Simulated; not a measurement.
# C₂H₃FO₂: single points with varied inputs

Aim: run C₂H₃FO₂ under a spread of inputs, and see what each costs and gives.

Method: the settings change from run to run; program: unnamed code, Gaussian basis.

## 1. The geometry

The geometry comes from an earlier relaxation with PBE0-D4 in a triple-zeta def2 set; it is a stationary point, not always the lowest conformer.

8 atoms, charge 0, spin multiplicity 1.

Atoms are counted from 1 here; the program's logs count them from 0.

Bond lengths: O1–C2 1.198 Å, C2–C3 1.527 Å, C2–H6 1.105 Å, C3–O4 1.350 Å, C3–F5 1.392 Å, C3–H7 1.095 Å, O4–H8 0.970 Å. Angles: O1–C2–C3 120.8°, O1–C2–H6 122.6°, C3–C2–H6 116.5°, C2–C3–O4 111.6°, C2–C3–F5 104.0°, C2–C3–H7 112.6°, O4–C3–F5 112.0°, O4–C3–H7 110.1°, F5–C3–H7 106.3°, C3–O4–H8 107.5°.

## 2. PBE/cc-pVTZ-DK

Options: charge -1, multiplicity 2, a grid of angular degree 11, relativity set to scalar, the search for lower states set to off.

in.yaml

```yaml
crystal:
  periodic: [false, false, false]
  atoms:
    - {symbol: O, position_ang: [-1.673808, 0.110923, 0.448409]}
    - {symbol: C, position_ang: [-0.838431, 0.291586, -0.390946]}
    - {symbol: C, position_ang: [0.635560, 0.020861, -0.098656]}
    - {symbol: O, position_ang: [0.831467, -0.325396, 1.191739]}
    - {symbol: F, position_ang: [0.966679, -1.012001, -0.970749]}
    - {symbol: H, position_ang: [-1.087136, 0.609705, -1.419259]}
    - {symbol: H, position_ang: [1.279955, 0.865151, -0.364306]}
    - {symbol: H, position_ang: [-0.022186, -0.617930, 1.547966]}
basis:
  gaussian: {orbitals: cc-pVTZ-DK, final_grid: {core_spheres: 5, valence_spheres: 4, degree: 11}}
total_charge: -1
magnetization: {spin_polarized: true, initial_magnetization: 1}
hamiltonian: {xc: {name: PBE}, pseudopotentials: {relativity: scalar}}
scf: {lower_state_search: off}
output: {forces: true}
```

Run with:

```console
dft run in.yaml --threads 2 --pin off --events-out ev --progress --plain --max-ram 4352MiB
```

Standard output, cut to the lines that bear on the results:

```text
Functional definition: PBE
  name "PBE"
  cite "Perdew, Burke & Ernzerhof, Phys. Rev. Lett. 77, 3865 (1996) doi:10.1103/PhysRevLett.77.3865"
  parent pbe
[...]
990 factors; their error is unknown
[...]
mean field -8932.50108268 eV, -328.2633601217 hartree, gradient 6.1e-6 eV, S^2 0.752221; 0 other end points of the search recorded, 0 dependent functions left out
[...]
reference -8932.50110546 eV, -328.2633609591 hartree; 21, 20 occupied and 171, 172 virtual orbitals, 990 factors
Total energy: -8932.50110546 eV, -328.2633609591 hartree
Relativity: scalar
Atom 0 at    -1.673808     0.110923     0.448409 Å, force    -5.385875    -1.405027     5.557171 eV/Å
Atom 1 at    -0.838431     0.291586    -0.390946 Å, force     5.044680     1.471717    -4.029406 eV/Å
Atom 2 at     0.635560     0.020861    -0.098656 Å, force    -2.781744     1.867332    -0.738666 eV/Å
Atom 3 at     0.831467    -0.325396     1.191739 Å, force     1.623649    -0.362286     1.145919 eV/Å
Atom 4 at     0.966679    -1.012001    -0.970749 Å, force     1.711434    -1.999653    -1.346145 eV/Å
Atom 5 at    -1.087136     0.609705    -1.419259 Å, force     0.184035     0.172279    -0.567632 eV/Å
Atom 6 at     1.279955     0.865151    -0.364306 Å, force     0.736586     0.097719     0.001072 eV/Å
Atom 7 at    -0.022186    -0.617930     1.547966 Å, force    -1.132765     0.157918    -0.022313 eV/Å
Dipole moment:     0.490570    -0.096769     0.045919 e Å
Checks for a lower state left out: stability, starts, cluster_reference, orbital_swaps, neighbouring_geometries, increment
```

It took 1.6 s on 2 threads of Arm Neoverse V2, shared host.

Largest force 7.865 eV/Å, ⟨S²⟩ 0.752.

## 3. PBE-QIDH/x2c-TZVPPall

This run has the search for lower states set to off.

in.yaml, as its differences from that of step 2:

```diff
@@ -12,6 +12,4 @@
 basis:
-  gaussian: {orbitals: cc-pVTZ-DK, final_grid: {core_spheres: 5, valence_spheres: 4, degree: 11}}
-total_charge: -1
-magnetization: {spin_polarized: true, initial_magnetization: 1}
-hamiltonian: {xc: {name: PBE}, pseudopotentials: {relativity: scalar}}
+  gaussian: {orbitals: x2c-TZVPPall}
+hamiltonian: {xc: {name: PBE-QIDH}}
 scf: {lower_state_search: off}
```

Same command.

Standard output, cut to the lines that bear on the results:

```text
Functional definition: PBE-QIDH
  name "PBE-QIDH"
  cite "Brémond, Sancho-García, Pérez-Jiménez & Adamo, J. Chem. Phys. 141, 031101 (2014) doi:10.1063/1.4890314"
  cite "Perdew, Burke & Ernzerhof, Phys. Rev. Lett. 77, 3865 (1996) doi:10.1103/PhysRevLett.77.3865"
[...]
1251 factors; integrals over basis functions are off by at most 8.4e-4 eV
[...]
mean field -8921.86422271 eV, -327.8724627277 hartree, gradient 9.6e-6 eV, S^2 0.000000; 0 other end points of the search recorded, 0 dependent functions left out
5 core orbitals not correlated: weight in the atoms' cores, before any rotation towards them, 1.000 or more for the frozen orbitals, at most 0.000 for the correlated occupied ones
reference -8921.86423159 eV, -327.8724630540 hartree; 15, 15 occupied and 177, 177 virtual orbitals, 1251 factors
second order -31.55559723 eV of doubles, -0.00000000 eV of singles
[...]
Total energy: -8932.38276399 eV, -328.2590119903 hartree
Relativity: scalar
Atom 0 at    -1.673808     0.110923     0.448409 Å, force     0.099658     0.016534    -0.065240 eV/Å
Atom 1 at    -0.838431     0.291586    -0.390946 Å, force     0.054723     0.003045    -0.129221 eV/Å
Atom 2 at     0.635560     0.020861    -0.098656 Å, force     0.064352    -0.048868    -0.137382 eV/Å
Atom 3 at     0.831467    -0.325396     1.191739 Å, force    -0.361916    -0.083765    -0.063814 eV/Å
Atom 4 at     0.966679    -1.012001    -0.970749 Å, force    -0.089131     0.278628     0.259513 eV/Å
Atom 5 at    -1.087136     0.609705    -1.419259 Å, force     0.056788    -0.073439     0.240486 eV/Å
Atom 6 at     1.279955     0.865151    -0.364306 Å, force    -0.154194    -0.220017     0.068521 eV/Å
Atom 7 at    -0.022186    -0.617930     1.547966 Å, force     0.329720     0.127881    -0.172863 eV/Å
Dipole moment:    -0.062089     0.315493    -0.202114 e Å
Checks for a lower state left out: starts, cluster_reference, orbital_swaps, neighbouring_geometries, increment
```

Wall time 13 s (2 threads of Arm Neoverse V2, shared host); peak memory 0.63 GiB.

Largest force 0.394 eV/Å, dipole 1.82 D.

## 4. HF/cc-pVTZ

Options: multiplicity 3, atoms shaken by 0.03 Å, a point charge of 1.00 e beside it.

in.yaml

```yaml
crystal:
  periodic: [false, false, false]
  atoms:
    - {symbol: O, position_ang: [-1.645278, 0.105613, 0.456241]}
    - {symbol: C, position_ang: [-0.861522, 0.298743, -0.416230]}
    - {symbol: C, position_ang: [0.681053, 0.015534, -0.093182]}
    - {symbol: O, position_ang: [0.837403, -0.309836, 1.248855]}
    - {symbol: F, position_ang: [0.967288, -0.991962, -0.946136]}
    - {symbol: H, position_ang: [-1.038788, 0.617085, -1.472340]}
    - {symbol: H, position_ang: [1.322765, 0.860847, -0.406453]}
    - {symbol: H, position_ang: [-0.044688, -0.598898, 1.594752]}
basis:
  gaussian: {orbitals: cc-pVTZ, point_charges: [{charge: 1.00, position_ang: [4.530, -0.021, 0.975]}]}
magnetization: {spin_polarized: true, initial_magnetization: 2}
hamiltonian: {xc: {name: HF}}
```

The command is unchanged.

Standard output:

```text
Functional definition: HF
  name "HF"
  cite "Fock, Z. Phys. 61, 126 (1930) doi:10.1007/BF01340294"
  parent pbe
  exchange = exact_x
  correlation = 0
1231 factors; their error is unknown
mean field evaluation 1: about -8883.0796 eV, gradient 3.0e1 eV
mean field evaluation 2: about -8885.9308 eV, gradient 2.1e1 eV
mean field evaluation 4: about -8887.8222 eV, gradient 3.3e0 eV
mean field evaluation 8: about -8888.2114 eV, gradient 3.4e-1 eV
mean field evaluation 16: about -8888.2891 eV, gradient 1.9e-5 eV
mean field evaluation 32: about -8886.6289 eV, gradient 2.2e0 eV
mean field -8888.28908713 eV, -326.6385992531 hartree, gradient 6.7e-5 eV, S^2 2.021049; 0 other end points of the search recorded, 0 dependent functions left out
reference -8888.28908713 eV, -326.6385992531 hartree; 21, 19 occupied and 171, 173 virtual orbitals, 1231 factors
Total energy: -8888.28908713 eV, -326.6385992531 hartree
```

It took 7 s on 2 threads of Arm Neoverse V2, shared host; peak memory 0.61 GiB.

⟨S²⟩ 2.021.

## 5. wB97M-V/6-31G

This run has charge +1, multiplicity 2, restricted open-shell orbitals, atoms shaken by 0.08 Å, density fitting with def2-universal-jkfit, the search for lower states set to full.

in.yaml

```yaml
crystal:
  periodic: [false, false, false]
  atoms:
    - {symbol: O, position_ang: [-1.771713, 0.246013, 0.463203]}
    - {symbol: C, position_ang: [-0.885410, 0.193486, -0.367602]}
    - {symbol: C, position_ang: [0.563012, -0.138163, -0.223716]}
    - {symbol: O, position_ang: [0.838922, -0.313420, 1.181181]}
    - {symbol: F, position_ang: [0.929666, -1.136391, -0.967179]}
    - {symbol: H, position_ang: [-1.109856, 0.507186, -1.553598]}
    - {symbol: H, position_ang: [1.252083, 0.812272, -0.276742]}
    - {symbol: H, position_ang: [0.053168, -0.668579, 1.607759]}
basis:
  gaussian: {orbitals: 6-31G, fitting: {mean_field: def2-universal-jkfit}}
total_charge: 1
magnetization: {spin_polarized: false, initial_magnetization: 1}
hamiltonian: {xc: {name: wB97M-V}}
scf: {lower_state_search: full}
output: {forces: true}
```

Same command.

Standard output, cut to the lines that bear on the results:

```text
Functional definition: wB97M-V
  name "wB97M-V"
  cite "Mardirossian & Head-Gordon, J. Chem. Phys. 144, 214110 (2016) doi:10.1063/1.4952647"
  cite "Becke, J. Chem. Phys. 107, 8554 (1997) doi:10.1063/1.475007"
  cite "Vydrov & Van Voorhis, J. Chem. Phys. 133, 244103 (2010) doi:10.1063/1.3521275"
  # Of w^i u^j: cxij and so on, Table III.
[...]
  gx(w, u) = 1 - cx + cx01*u + cx10*w
  gss(w, u) = css00 + css04*u^4 + css10*w + css20*w^2 + css43*w^4*u^3
  gos(w, u) = cos00 + cos10*w + (cos20 + cos21*u)*w^2 + (cos60 + cos61*u)*w^6
[...]
      + integral(e_c_pw_mod_opposite_spin*gos(b97_w_opposite, b97_u_opposite)) + vv10(b, c)
435 factors; integrals over basis functions are off by at most 6.6e-2 eV
435 factors; integrals over basis functions are off by at most 3.1e-7 eV
[...]
mean field -8915.21027140 eV, -327.6279345275 hartree, gradient 3.0e-5 eV, S^2 0.750000; 8 other end points of the search recorded, 0 dependent functions left out
[...]
reference -8915.21029204 eV, -327.6279352858 hartree; 20, 19 occupied and 31, 32 virtual orbitals, 435 factors
Total energy: -8915.21029204 eV, -327.6279352858 hartree
Atom 0 at    -1.771713     0.246013     0.463203 Å, force     1.010939     0.025920    -1.104133 eV/Å
Atom 1 at    -0.885410     0.193486    -0.367602 Å, force    -3.382534     1.562454    -2.732226 eV/Å
Atom 2 at     0.563012    -0.138163    -0.223716 Å, force     4.303676     4.055841     5.138885 eV/Å
Atom 3 at     0.838922    -0.313420     1.181181 Å, force    -0.789291    -0.138529    -1.236240 eV/Å
Atom 4 at     0.929666    -1.136391    -0.967179 Å, force     0.440938    -2.561909    -2.352494 eV/Å
Atom 5 at    -1.109856     0.507186    -1.553598 Å, force     0.051261    -0.695687     2.368499 eV/Å
Atom 6 at     1.252083     0.812272    -0.276742 Å, force    -1.570612    -1.225781    -1.476123 eV/Å
Atom 7 at     0.053168    -0.668579     1.607759 Å, force    -0.064377    -1.022310     1.393832 eV/Å
Dipole moment:    -0.698088     0.498021    -0.452451 e Å
```

It took 21 s on 2 threads of Arm Neoverse V2, shared host; peak memory 0.26 GiB.

Largest force 7.835 eV/Å.

(Continued in part 2 of 2.)
